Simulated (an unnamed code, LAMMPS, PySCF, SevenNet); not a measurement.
# Ladder of methods for the lattice constant a of rock-salt LiF

Reference value: 3.972 Å (measured, static lattice: zero-point anharmonic expansion removed, sources range from 3.964 to 3.974; as tabulated in Mejia-Rodriguez and Trickey (2018), arXiv:1807.09216).

| level (code) | value (Å) | error (%) |
|---|---|---|
| ionic model catlow1977 (shell model, LAMMPS) | 3.915 | -1.44 |
| SevenNet-l3i5 (SevenNet) | 4.085 | +2.84 |
| PBE (unnamed code) | 4.068 | +2.42 |
| PBE-D4 (unnamed code) | 4.045 | +1.84 |
| PBE0 (unnamed code) | 4.009 | +0.93 |
| Hartree–Fock (PySCF) | 3.994 ± 0.02 | +0.55 |
| MP2 (PySCF) | 4.031 ± 0.02 | +1.49 |

Leaving aside ionic model catlow1977, which can be fitted to such values or carry a doubt: Closest of these to the reference: Hartree–Fock (+0.55 %), though its bar of ± 0.02 Å is wide enough that PBE0 (+0.93 %) may be as close. SevenNet-l3i5 (+2.84 %) lies farthest from it. Within 2 %: PBE-D4, PBE0, Hartree–Fock, MP2. The lowest first-principles rung that does so: DFT without exact exchange (PBE-D4). All 6 levels lie above the reference.

A ± on a computed value is a rough bar: the spread of its extrapolation, a floor set from checks against published values, or a statistical error. Cutoffs and k meshes differ between the levels. The unnamed code's density-functional and Hartree–Fock values are scalar-relativistic unless marked +SOC, with PAW data made under PBE.

Empirical potentials (ionic model catlow1977) are fitted to chosen data, which need not cover the solid at hand: agreement can be built in, and what lay outside the fit can be far off. Machine-learned potentials (SevenNet-l3i5) are trained on DFT data, which may include these solids.

Differences are worked out from the printed values.

The unnamed code is an electronic-structure program.
